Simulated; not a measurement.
# AlNH₃ (quartet): wB97M-V, B2PLYP, RPA-PBE over a scan of the distance Al1–H4 along a hydrogen transfer, cc-pVDZ

How well do these functionals follow the top wave-function level for AlNH₃ (quartet) over a scan of the distance Al1–H4 along a hydrogen transfer?

Program: an electronic-structure code, Gaussian basis. Level of theory: cc-pVDZ, all electrons in the functionals, frozen cores in the correlation of double hybrids and RPA. These are calculated values, not measurements.

Plan: wB97M-V, B2PLYP, RPA-PBE, at 1.475 Å; 1.586 Å; 1.644 Å; 1.702 Å; 1.759 Å; 1.817 Å; 1.875 Å; 1.933 Å; 1.991 Å.

20 further runs of the same task are left out: 9 for a known fault of the program, 11 that didn't finish.

**1. The geometry**

The geometry derives from fragments relaxed apart (PBE0/def2-TZVP) and kept rigid, so it is no stationary point. A hydrogen atom is moved between rigid fragments.

5 atoms, charge 0, spin multiplicity 4.

Atoms are counted from 1 here; the program's logs count them from 0.

Bond lengths: Al1–H2 1.586 Å, Al1–H3 1.586 Å, Al1–H4 1.586 Å. Angles: H2–Al1–H3 120.0°, H2–Al1–H4 120.0°, H3–Al1–H4 120.0°.

As a file:

```
Al   -0.96461    0.00000    0.00000
H    -1.75753    1.37338    0.00000
H    -1.75753   -1.37338    0.00000
H     0.62124    0.00000    0.00000
N     2.06639    0.00000    0.00000
```

No dispersion term is added; wB97M-V holds VV10 nonlocal correlation.

The geometry shown and the zero of energy belong to the point 1.586 Å. The yardstick, UCCSDT(Q), and other wave-function levels (R restricted, U unrestricted, valence and pair active spaces) come from earlier runs.

**2. wB97M-V, 1.475 Å**

The input, in.yaml:

```yaml
crystal:
  periodic: [false, false, false]
  atoms:
    - {symbol: Al, position_ang: [-0.962068, 0.000000, 0.000000]}
    - {symbol: H, position_ang: [-1.754991, 1.373384, 0.000000]}
    - {symbol: H, position_ang: [-1.754991, -1.373384, 0.000000]}
    - {symbol: H, position_ang: [0.512932, 0.000000, 0.000000]}
    - {symbol: N, position_ang: [2.068932, 0.000000, 0.000000]}
basis:
  gaussian: {orbitals: cc-pVDZ}
magnetization: {spin_polarized: true, initial_magnetization: 3}
hamiltonian: {xc: {name: wB97M-V}}
output: {forces: true, orbitals: {seedname: orbitals}}
```

The run is started by

```console
$ dft run in.yaml --threads 1 --pin off --events-out ev --progress --plain --max-ram 2393MiB
```

Standard output:

```text
Functional definition: wB97M-V
  name "wB97M-V"
  cite "Mardirossian & Head-Gordon, J. Chem. Phys. 144, 214110 (2016) doi:10.1063/1.4952647"
  cite "Becke, J. Chem. Phys. 107, 8554 (1997) doi:10.1063/1.475007"
  cite "Vydrov & Van Voorhis, J. Chem. Phys. 133, 244103 (2010) doi:10.1063/1.3521275"
  # Of w^i u^j: cxij and so on, Table III.
  parameter omega = 0.3/bohr
  parameter cx = 0.15
  parameter cx01 = 1.007
  parameter cx10 = 0.259
  parameter css00 = 0.443
  parameter css04 = -1.437
  parameter css10 = -4.535
  parameter css20 = -3.390
  parameter css43 = 4.278
  parameter cos00 = 1.000
  parameter cos10 = 1.358
  parameter cos20 = 2.924
  parameter cos21 = -8.812
  parameter cos60 = -1.390
  parameter cos61 = 9.142
  parameter b = 6.0
  parameter c = 0.01
  gx(w, u) = 1 - cx + cx01*u + cx10*w
  gss(w, u) = css00 + css04*u^4 + css10*w + css20*w^2 + css43*w^4*u^3
  gos(w, u) = cos00 + cos10*w + (cos20 + cos21*u)*w^2 + (cos60 + cos61*u)*w^6
  exchange = spin_sum(e_x_unif_sr(omega)*gx(b97_w, b97_u_x)) + cx*exact_x_sr(omega) + exact_x_lr(omega)
  correlation = spin_sum(e_c_pw_mod_same_spin*gss(b97_w, b97_u_same))
      + integral(e_c_pw_mod_opposite_spin*gos(b97_w_opposite, b97_u_opposite)) + vv10(b, c)
448 factors; integrals over basis functions are off by at most 1.5e-3 eV
156 factors; integrals over basis functions are off by at most 1.4e-5 eV
mean field evaluation 1: about -8127.6928 eV, gradient 7.6e0 eV
mean field evaluation 2: about -8128.1759 eV, gradient 3.3e0 eV
mean field evaluation 4: about -8128.2762 eV, gradient 3.4e-1 eV
mean field evaluation 8: about -8128.3014 eV, gradient 3.0e-2 eV
mean field evaluation 16: about -8128.3014 eV, gradient 8.6e-5 eV
mean field -8128.30139876 eV, -298.7095668439 hartree, gradient 8.6e-5 eV, S^2 3.755237; 0 other end points of the search recorded, 0 dependent functions left out
the calculation of the forces begins
reference -8128.30144335 eV, -298.7095684827 hartree; 13, 10 occupied and 34, 37 virtual orbitals, 448 factors
Total energy: -8128.30144335 eV, -298.7095684827 hartree
Atom 0 at    -0.962068     0.000000     0.000000 Å, force    -2.635950     0.000000     0.000000 eV/Å
Atom 1 at    -1.754991     1.373384     0.000000 Å, force    -0.062004     0.038654     0.000000 eV/Å
Atom 2 at    -1.754991    -1.373384     0.000000 Å, force    -0.062004    -0.038654    -0.000000 eV/Å
Atom 3 at     0.512932     0.000000     0.000000 Å, force     1.189787     0.000000     0.000000 eV/Å
Atom 4 at     2.068932     0.000000     0.000000 Å, force     1.570172     0.000000     0.000000 eV/Å
Dipole moment:    -0.038082     0.000000     0.000000 e Å
```

Wall time 7 s (1 thread of Arm Neoverse V1, shared host).

From the report: ⟨S²⟩ of the determinant 3.755 (pure quartet: 3.75).

**3. wB97M-V, 1.586 Å**

The input, in.yaml:

```yaml
crystal:
  periodic: [false, false, false]
  atoms:
    - {symbol: Al, position_ang: [-0.964606, 0.000000, 0.000000]}
    - {symbol: H, position_ang: [-1.757530, 1.373384, 0.000000]}
    - {symbol: H, position_ang: [-1.757530, -1.373384, 0.000000]}
    - {symbol: H, position_ang: [0.621241, 0.000000, 0.000000]}
    - {symbol: N, position_ang: [2.066394, 0.000000, 0.000000]}
basis:
  gaussian: {orbitals: cc-pVDZ}
magnetization: {spin_polarized: true, initial_magnetization: 3}
hamiltonian: {xc: {name: wB97M-V}}
output: {orbitals: {seedname: orbitals}}
```

Same command.

Standard output (excerpt; [...] marks lines left out):

```text
Functional definition: wB97M-V
  name "wB97M-V"
  cite "Mardirossian & Head-Gordon, J. Chem. Phys. 144, 214110 (2016) doi:10.1063/1.4952647"
  cite "Becke, J. Chem. Phys. 107, 8554 (1997) doi:10.1063/1.475007"
  cite "Vydrov & Van Voorhis, J. Chem. Phys. 133, 244103 (2010) doi:10.1063/1.3521275"
  # Of w^i u^j: cxij and so on, Table III.
[...]
  gx(w, u) = 1 - cx + cx01*u + cx10*w
[...]
448 factors; integrals over basis functions are off by at most 1.0e-3 eV
156 factors; integrals over basis functions are off by at most 1.4e-5 eV
[...]
mean field -8128.36010857 eV, -298.7117243898 hartree, gradient 2.2e-5 eV, S^2 3.758070; 0 other end points of the search recorded, 0 dependent functions left out
reference -8128.36015311 eV, -298.7117260264 hartree; 13, 10 occupied and 34, 37 virtual orbitals, 448 factors
Total energy: -8128.36015311 eV, -298.7117260264 hartree
```

Run time: 6.5 s. Hardware: 1 thread of Arm Neoverse V1, shared host.

From the report: ⟨S²⟩ of the determinant 3.758 (pure quartet: 3.75).

**4. wB97M-V, 1.644 Å**

The input, in.yaml:

```yaml
crystal:
  periodic: [false, false, false]
  atoms:
    - {symbol: Al, position_ang: [-0.965938, 0.000000, 0.000000]}
    - {symbol: H, position_ang: [-1.758862, 1.373384, 0.000000]}
    - {symbol: H, position_ang: [-1.758862, -1.373384, 0.000000]}
    - {symbol: H, position_ang: [0.678062, 0.000000, 0.000000]}
    - {symbol: N, position_ang: [2.065062, 0.000000, 0.000000]}
basis:
  gaussian: {orbitals: cc-pVDZ}
magnetization: {spin_polarized: true, initial_magnetization: 3}
hamiltonian: {xc: {name: wB97M-V}}
output: {orbitals: {seedname: orbitals}}
```

Same command.

Standard output (excerpt; [...] marks lines left out):

```text
Functional definition: wB97M-V
  name "wB97M-V"
  cite "Mardirossian & Head-Gordon, J. Chem. Phys. 144, 214110 (2016) doi:10.1063/1.4952647"
  cite "Becke, J. Chem. Phys. 107, 8554 (1997) doi:10.1063/1.475007"
  cite "Vydrov & Van Voorhis, J. Chem. Phys. 133, 244103 (2010) doi:10.1063/1.3521275"
  # Of w^i u^j: cxij and so on, Table III.
[...]
  gx(w, u) = 1 - cx + cx01*u + cx10*w
[...]
448 factors; integrals over basis functions are off by at most 1.0e-3 eV
156 factors; integrals over basis functions are off by at most 1.4e-5 eV
[...]
mean field -8128.36191077 eV, -298.7117906192 hartree, gradient 8.8e-5 eV, S^2 3.759687; 0 other end points of the search recorded, 0 dependent functions left out
reference -8128.36195520 eV, -298.7117922520 hartree; 13, 10 occupied and 34, 37 virtual orbitals, 448 factors
Total energy: -8128.36195520 eV, -298.7117922520 hartree
```

It took 6 s on 1 thread of Arm Neoverse V1, shared host.

From the report: ⟨S²⟩ of the determinant 3.760 (pure quartet: 3.75).

From 1.586 Å: -1.8 meV.

**5. wB97M-V, 1.702 Å**

The input, in.yaml:

```yaml
crystal:
  periodic: [false, false, false]
  atoms:
    - {symbol: Al, position_ang: [-0.967266, 0.000000, 0.000000]}
    - {symbol: H, position_ang: [-1.760190, 1.373384, 0.000000]}
    - {symbol: H, position_ang: [-1.760190, -1.373384, 0.000000]}
    - {symbol: H, position_ang: [0.734734, 0.000000, 0.000000]}
    - {symbol: N, position_ang: [2.063734, 0.000000, 0.000000]}
basis:
  gaussian: {orbitals: cc-pVDZ}
magnetization: {spin_polarized: true, initial_magnetization: 3}
hamiltonian: {xc: {name: wB97M-V}}
output: {forces: true, orbitals: {seedname: orbitals}}
```

The command is unchanged.

Standard output:

```text
Functional definition: wB97M-V
  name "wB97M-V"
  cite "Mardirossian & Head-Gordon, J. Chem. Phys. 144, 214110 (2016) doi:10.1063/1.4952647"
  cite "Becke, J. Chem. Phys. 107, 8554 (1997) doi:10.1063/1.475007"
  cite "Vydrov & Van Voorhis, J. Chem. Phys. 133, 244103 (2010) doi:10.1063/1.3521275"
  # Of w^i u^j: cxij and so on, Table III.
  parameter omega = 0.3/bohr
  parameter cx = 0.15
  parameter cx01 = 1.007
  parameter cx10 = 0.259
  parameter css00 = 0.443
  parameter css04 = -1.437
  parameter css10 = -4.535
  parameter css20 = -3.390
  parameter css43 = 4.278
  parameter cos00 = 1.000
  parameter cos10 = 1.358
  parameter cos20 = 2.924
  parameter cos21 = -8.812
  parameter cos60 = -1.390
  parameter cos61 = 9.142
  parameter b = 6.0
  parameter c = 0.01
  gx(w, u) = 1 - cx + cx01*u + cx10*w
  gss(w, u) = css00 + css04*u^4 + css10*w + css20*w^2 + css43*w^4*u^3
  gos(w, u) = cos00 + cos10*w + (cos20 + cos21*u)*w^2 + (cos60 + cos61*u)*w^6
  exchange = spin_sum(e_x_unif_sr(omega)*gx(b97_w, b97_u_x)) + cx*exact_x_sr(omega) + exact_x_lr(omega)
  correlation = spin_sum(e_c_pw_mod_same_spin*gss(b97_w, b97_u_same))
      + integral(e_c_pw_mod_opposite_spin*gos(b97_w_opposite, b97_u_opposite)) + vv10(b, c)
446 factors; integrals over basis functions are off by at most 1.4e-3 eV
156 factors; integrals over basis functions are off by at most 1.4e-5 eV
mean field evaluation 1: about -8127.7526 eV, gradient 8.5e0 eV
mean field evaluation 2: about -8128.2089 eV, gradient 4.4e0 eV
mean field evaluation 4: about -8128.3414 eV, gradient 3.6e-1 eV
mean field evaluation 8: about -8128.3677 eV, gradient 5.3e-2 eV
mean field evaluation 16: about -8128.3678 eV, gradient 2.4e-5 eV
mean field -8128.36781199 eV, -298.7120074849 hartree, gradient 2.4e-5 eV, S^2 3.760827; 0 other end points of the search recorded, 0 dependent functions left out
the calculation of the forces begins
reference -8128.36785625 eV, -298.7120091117 hartree; 13, 10 occupied and 34, 37 virtual orbitals, 446 factors
Total energy: -8128.36785625 eV, -298.7120091117 hartree
Atom 0 at    -0.967266     0.000000     0.000000 Å, force    -0.670527    -0.000000     0.000000 eV/Å
Atom 1 at    -1.760190     1.373384     0.000000 Å, force    -0.072023     0.076251     0.000000 eV/Å
Atom 2 at    -1.760190    -1.373384     0.000000 Å, force    -0.072023    -0.076251    -0.000000 eV/Å
Atom 3 at     0.734734     0.000000     0.000000 Å, force     0.215283    -0.000000    -0.000000 eV/Å
Atom 4 at     2.063734     0.000000     0.000000 Å, force     0.599290    -0.000000    -0.000000 eV/Å
Dipole moment:    -0.114135     0.000000    -0.000000 e Å
```

Wall time 7 s (1 thread of Arm Neoverse V1, shared host).

From the report: ⟨S²⟩ of the determinant 3.761 (pure quartet: 3.75).

From 1.586 Å: -7.7 meV.

**6. wB97M-V, 1.759 Å**

The input, in.yaml:

```yaml
crystal:
  periodic: [false, false, false]
  atoms:
    - {symbol: Al, position_ang: [-0.968572, 0.000000, 0.000000]}
    - {symbol: H, position_ang: [-1.761495, 1.373384, 0.000000]}
    - {symbol: H, position_ang: [-1.761495, -1.373384, 0.000000]}
    - {symbol: H, position_ang: [0.790428, 0.000000, 0.000000]}
    - {symbol: N, position_ang: [2.062428, 0.000000, 0.000000]}
basis:
  gaussian: {orbitals: cc-pVDZ}
magnetization: {spin_polarized: true, initial_magnetization: 3}
hamiltonian: {xc: {name: wB97M-V}}
output: {forces: true, orbitals: {seedname: orbitals}}
```

Launched as before.

Standard output:

```text
Functional definition: wB97M-V
  name "wB97M-V"
  cite "Mardirossian & Head-Gordon, J. Chem. Phys. 144, 214110 (2016) doi:10.1063/1.4952647"
  cite "Becke, J. Chem. Phys. 107, 8554 (1997) doi:10.1063/1.475007"
  cite "Vydrov & Van Voorhis, J. Chem. Phys. 133, 244103 (2010) doi:10.1063/1.3521275"
  # Of w^i u^j: cxij and so on, Table III.
  parameter omega = 0.3/bohr
  parameter cx = 0.15
  parameter cx01 = 1.007
  parameter cx10 = 0.259
  parameter css00 = 0.443
  parameter css04 = -1.437
  parameter css10 = -4.535
  parameter css20 = -3.390
  parameter css43 = 4.278
  parameter cos00 = 1.000
  parameter cos10 = 1.358
  parameter cos20 = 2.924
  parameter cos21 = -8.812
  parameter cos60 = -1.390
  parameter cos61 = 9.142
  parameter b = 6.0
  parameter c = 0.01
  gx(w, u) = 1 - cx + cx01*u + cx10*w
  gss(w, u) = css00 + css04*u^4 + css10*w + css20*w^2 + css43*w^4*u^3
  gos(w, u) = cos00 + cos10*w + (cos20 + cos21*u)*w^2 + (cos60 + cos61*u)*w^6
  exchange = spin_sum(e_x_unif_sr(omega)*gx(b97_w, b97_u_x)) + cx*exact_x_sr(omega) + exact_x_lr(omega)
  correlation = spin_sum(e_c_pw_mod_same_spin*gss(b97_w, b97_u_same))
      + integral(e_c_pw_mod_opposite_spin*gos(b97_w_opposite, b97_u_opposite)) + vv10(b, c)
446 factors; integrals over basis functions are off by at most 1.3e-3 eV
156 factors; integrals over basis functions are off by at most 1.4e-5 eV
mean field evaluation 1: about -8127.7754 eV, gradient 8.7e0 eV
mean field evaluation 2: about -8128.2286 eV, gradient 4.5e0 eV
mean field evaluation 4: about -8128.3622 eV, gradient 3.3e-1 eV
mean field evaluation 8: about -8128.3885 eV, gradient 5.1e-2 eV
mean field evaluation 16: about -8128.3886 eV, gradient 3.4e-5 eV
mean field -8128.38861299 eV, -298.7127719078 hartree, gradient 3.4e-5 eV, S^2 3.761085; 0 other end points of the search recorded, 0 dependent functions left out
the calculation of the forces begins
reference -8128.38865706 eV, -298.7127735274 hartree; 13, 10 occupied and 34, 37 virtual orbitals, 446 factors
Total energy: -8128.38865706 eV, -298.7127735274 hartree
Atom 0 at    -0.968572     0.000000     0.000000 Å, force    -0.593844    -0.000000     0.000000 eV/Å
Atom 1 at    -1.761495     1.373384     0.000000 Å, force    -0.086425     0.094380    -0.000000 eV/Å
Atom 2 at    -1.761495    -1.373384     0.000000 Å, force    -0.086425    -0.094380    -0.000000 eV/Å
Atom 3 at     0.790428     0.000000     0.000000 Å, force     0.517510     0.000000    -0.000000 eV/Å
Atom 4 at     2.062428     0.000000     0.000000 Å, force     0.249184    -0.000000    -0.000000 eV/Å
Dipole moment:    -0.126023     0.000000    -0.000000 e Å
```

Wall time 7.5 s (1 thread of Arm Neoverse V1, shared host).

From the report: ⟨S²⟩ of the determinant 3.761 (pure quartet: 3.75).

From 1.586 Å: -28.5 meV.

**7. wB97M-V, 1.817 Å**

The input, in.yaml:

```yaml
crystal:
  periodic: [false, false, false]
  atoms:
    - {symbol: Al, position_ang: [-0.969900, 0.000000, 0.000000]}
    - {symbol: H, position_ang: [-1.762824, 1.373384, 0.000000]}
    - {symbol: H, position_ang: [-1.762824, -1.373384, 0.000000]}
    - {symbol: H, position_ang: [0.847100, 0.000000, 0.000000]}
    - {symbol: N, position_ang: [2.061100, 0.000000, 0.000000]}
basis:
  gaussian: {orbitals: cc-pVDZ}
magnetization: {spin_polarized: true, initial_magnetization: 3}
hamiltonian: {xc: {name: wB97M-V}}
output: {orbitals: {seedname: orbitals}}
```

The command is unchanged.

Standard output (excerpt; [...] marks lines left out):

```text
Functional definition: wB97M-V
  name "wB97M-V"
  cite "Mardirossian & Head-Gordon, J. Chem. Phys. 144, 214110 (2016) doi:10.1063/1.4952647"
  cite "Becke, J. Chem. Phys. 107, 8554 (1997) doi:10.1063/1.475007"
  cite "Vydrov & Van Voorhis, J. Chem. Phys. 133, 244103 (2010) doi:10.1063/1.3521275"
  # Of w^i u^j: cxij and so on, Table III.
[...]
  gx(w, u) = 1 - cx + cx01*u + cx10*w
[...]
448 factors; integrals over basis functions are off by at most 1.1e-3 eV
156 factors; integrals over basis functions are off by at most 1.4e-5 eV
[...]
mean field -8128.42585366 eV, -298.7141404769 hartree, gradient 3.7e-5 eV, S^2 3.760440; 0 other end points of the search recorded, 0 dependent functions left out
reference -8128.42589752 eV, -298.7141420888 hartree; 13, 10 occupied and 34, 37 virtual orbitals, 448 factors
Total energy: -8128.42589752 eV, -298.7141420888 hartree
```

Run time: 6.5 s. Hardware: 1 thread of Arm Neoverse V1, shared host.

From the report: ⟨S²⟩ of the determinant 3.760 (pure quartet: 3.75).

From 1.586 Å: -65.7 meV.

**8. wB97M-V, 1.875 Å**

The input, in.yaml:

```yaml
crystal:
  periodic: [false, false, false]
  atoms:
    - {symbol: Al, position_ang: [-0.971228, 0.000000, 0.000000]}
    - {symbol: H, position_ang: [-1.764152, 1.373384, 0.000000]}
    - {symbol: H, position_ang: [-1.764152, -1.373384, 0.000000]}
    - {symbol: H, position_ang: [0.903772, 0.000000, 0.000000]}
    - {symbol: N, position_ang: [2.059772, 0.000000, 0.000000]}
basis:
  gaussian: {orbitals: cc-pVDZ}
magnetization: {spin_polarized: true, initial_magnetization: 3}
hamiltonian: {xc: {name: wB97M-V}}
output: {forces: true, orbitals: {seedname: orbitals}}
```

The command is unchanged.

Standard output:

```text
Functional definition: wB97M-V
  name "wB97M-V"
  cite "Mardirossian & Head-Gordon, J. Chem. Phys. 144, 214110 (2016) doi:10.1063/1.4952647"
  cite "Becke, J. Chem. Phys. 107, 8554 (1997) doi:10.1063/1.475007"
  cite "Vydrov & Van Voorhis, J. Chem. Phys. 133, 244103 (2010) doi:10.1063/1.3521275"
  # Of w^i u^j: cxij and so on, Table III.
  parameter omega = 0.3/bohr
  parameter cx = 0.15
  parameter cx01 = 1.007
  parameter cx10 = 0.259
  parameter css00 = 0.443
  parameter css04 = -1.437
  parameter css10 = -4.535
  parameter css20 = -3.390
  parameter css43 = 4.278
  parameter cos00 = 1.000
  parameter cos10 = 1.358
  parameter cos20 = 2.924
  parameter cos21 = -8.812
  parameter cos60 = -1.390
  parameter cos61 = 9.142
  parameter b = 6.0
  parameter c = 0.01
  gx(w, u) = 1 - cx + cx01*u + cx10*w
  gss(w, u) = css00 + css04*u^4 + css10*w + css20*w^2 + css43*w^4*u^3
  gos(w, u) = cos00 + cos10*w + (cos20 + cos21*u)*w^2 + (cos60 + cos61*u)*w^6
  exchange = spin_sum(e_x_unif_sr(omega)*gx(b97_w, b97_u_x)) + cx*exact_x_sr(omega) + exact_x_lr(omega)
  correlation = spin_sum(e_c_pw_mod_same_spin*gss(b97_w, b97_u_same))
      + integral(e_c_pw_mod_opposite_spin*gos(b97_w_opposite, b97_u_opposite)) + vv10(b, c)
448 factors; integrals over basis functions are off by at most 1.0e-3 eV
156 factors; integrals over basis functions are off by at most 1.4e-5 eV
mean field evaluation 1: about -8127.8374 eV, gradient 9.1e0 eV
mean field evaluation 2: about -8128.3076 eV, gradient 4.6e0 eV
mean field evaluation 4: about -8128.4394 eV, gradient 2.7e-1 eV
mean field evaluation 8: about -8128.4674 eV, gradient 3.9e-2 eV
mean field evaluation 16: about -8128.4675 eV, gradient 3.4e-5 eV
mean field -8128.46748933 eV, -298.7156705596 hartree, gradient 3.4e-5 eV, S^2 3.759235; 0 other end points of the search recorded, 0 dependent functions left out
the calculation of the forces begins
reference -8128.46753300 eV, -298.7156721645 hartree; 13, 10 occupied and 34, 37 virtual orbitals, 448 factors
Total energy: -8128.46753300 eV, -298.7156721645 hartree
Atom 0 at    -0.971228     0.000000     0.000000 Å, force    -0.622782     0.000000    -0.000000 eV/Å
Atom 1 at    -1.764152     1.373384     0.000000 Å, force    -0.122401     0.133597    -0.000000 eV/Å
Atom 2 at    -1.764152    -1.373384     0.000000 Å, force    -0.122401    -0.133597     0.000000 eV/Å
Atom 3 at     0.903772     0.000000     0.000000 Å, force     0.633373    -0.000000     0.000000 eV/Å
Atom 4 at     2.059772     0.000000     0.000000 Å, force     0.234210     0.000000     0.000000 eV/Å
Dipole moment:    -0.137607    -0.000000     0.000000 e Å
```

Wall time 7.5 s (1 thread of Arm Neoverse V1, shared host).

From the report: ⟨S²⟩ of the determinant 3.759 (pure quartet: 3.75).

From 1.586 Å: -107.4 meV.

**9. wB97M-V, 1.933 Å**

The input, in.yaml:

```yaml
crystal:
  periodic: [false, false, false]
  atoms:
    - {symbol: Al, position_ang: [-0.972557, 0.000000, 0.000000]}
    - {symbol: H, position_ang: [-1.765480, 1.373384, 0.000000]}
    - {symbol: H, position_ang: [-1.765480, -1.373384, 0.000000]}
    - {symbol: H, position_ang: [0.960443, 0.000000, 0.000000]}
    - {symbol: N, position_ang: [2.058443, 0.000000, 0.000000]}
basis:
  gaussian: {orbitals: cc-pVDZ}
magnetization: {spin_polarized: true, initial_magnetization: 3}
hamiltonian: {xc: {name: wB97M-V}}
output: {orbitals: {seedname: orbitals}}
```

Same command.

Standard output (excerpt; [...] marks lines left out):

```text
Functional definition: wB97M-V
  name "wB97M-V"
  cite "Mardirossian & Head-Gordon, J. Chem. Phys. 144, 214110 (2016) doi:10.1063/1.4952647"
  cite "Becke, J. Chem. Phys. 107, 8554 (1997) doi:10.1063/1.475007"
  cite "Vydrov & Van Voorhis, J. Chem. Phys. 133, 244103 (2010) doi:10.1063/1.3521275"
  # Of w^i u^j: cxij and so on, Table III.
[...]
  gx(w, u) = 1 - cx + cx01*u + cx10*w
[...]
448 factors; integrals over basis functions are off by at most 1.0e-3 eV
156 factors; integrals over basis functions are off by at most 1.4e-5 eV
[...]
mean field -8128.48927909 eV, -298.7164713185 hartree, gradient 2.9e-5 eV, S^2 3.757909; 0 other end points of the search recorded, 0 dependent functions left out
reference -8128.48932260 eV, -298.7164729177 hartree; 13, 10 occupied and 34, 37 virtual orbitals, 448 factors
Total energy: -8128.48932260 eV, -298.7164729177 hartree
```

Run time: 7 s. Hardware: 1 thread of Arm Neoverse V1, shared host.

From the report: ⟨S²⟩ of the determinant 3.758 (pure quartet: 3.75).

From 1.586 Å: -129.2 meV.

(Continued in part 2 of 3.)
